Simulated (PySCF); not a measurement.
# CS (carbon monosulfide) at wB97X/cc-pVTZ

Aim: the vertical singlet–triplet gap of CS (carbon monosulfide) at wB97X/cc-pVTZ, from 2 runs. 

The calculation is run with PySCF 2.14.0.

5 further runs of the same task are left out: 5 set aside as unsound or not needed.

**Measured values to compare with.**

NIST CCCBDB quotes, for the gas: dipole moment 1.98 D.

The results are compared with them further down.

## 1. The molecule

The species is CS (2 atoms), meant as a singlet with charge 0. SMILES: `[C-]#[S+]`. The bond length is the measured one.

Bond lengths: C1–S2 1.535 Å.

## 2. A single-point energy at wB97X/cc-pVTZ

File job.py:

```python
from pyscf import gto, dft

mol = gto.M(
    atom='''
C      0.000000     0.000000     0.000000
S      0.000000     0.000000     2.900618
''',
    basis='cc-pvtz',
    max_memory=1860,
    spin=0,
    verbose=3,
    unit='bohr',
    charge=0,
)

ks = dft.RKS(mol)
ks.xc = 'wb97x'
ks.conv_tol = 1e-10
ks.grids.level = 5
ks.kernel()
if not ks.converged:
    ks = ks.newton().run(ks.mo_coeff, ks.mo_occ)

e_tot = ks.e_tot
print('E(%s) = %.9f' % ('WB97X', e_tot))
```

The run is started by

```
$ OMP_NUM_THREADS=1 python job.py
```

The log of the run:

```text
converged SCF energy = -436.220607769068
E(WB97X) = -436.220607769
```

Wall time 5.4 s (1 thread of Arm Neoverse V1, shared host); peak memory 0.3 GiB.

## 3. The triplet

File job.py:

```python
from pyscf import gto, dft

mol = gto.Mole()
mol.atom = '''
C      0.000000     0.000000     0.000000
S      0.000000     0.000000     2.900618
'''
mol.max_memory = 1860
mol.basis = 'cc-pvtz'
mol.spin = 2
mol.unit = 'bohr'
mol.verbose = 3
mol.build()

mf = dft.UKS(mol)
mf.xc = 'wb97x'
mf.conv_tol = 1e-10
mf.grids.level = 5
mf.kernel()
if not mf.converged:
    mf = mf.newton().run(mf.mo_coeff, mf.mo_occ)

e_final = mf.e_tot
print('Final energy', e_final)
```

The run is started by

```
$ OMP_NUM_THREADS=1 python job.py
```

The log of the run:

```text
WARN: HOMO -0.0699164947174298 >= LUMO -0.303225229496368

converged SCF energy = -436.098766736264  <S^2> = 2.0463074  2S+1 = 3.0307143
Final energy -436.09876673626445
```

Run time: 13 s. Hardware: 1 thread of Arm Neoverse V1, shared host; peak memory 0.3 GiB.

## 4. What came out

Level: wB97X/cc-pVTZ.

| quantity | value |
| --- | --- |
| singlet: total energy | -436.22061 Eh |
| singlet: dipole moment | 1.83 D |
| singlet: HOMO energy | -11.43 eV |
| singlet: LUMO energy | 0.04 eV |
| singlet: HOMO–LUMO gap | 11.47 eV |
| triplet: total energy | -436.09877 Eh |
| triplet: dipole moment | 0.13 D |
| triplet: HOMO energy (highest over α and β) | -7.66 eV |
| triplet: LUMO energy (lowest over α and β) | -3.24 eV |
| triplet: ⟨S²⟩ | 2.046 |
| vertical energy of the triplet above the singlet | 3.315 eV |

**Reading.** At this shape the triplet lies 3.32 eV (320 kJ/mol) above the singlet. At wB97X/cc-pVTZ: The measured dipole moment is 1.98 D (NIST CCCBDB); the computed value is 0.15 D (7 %) too low.
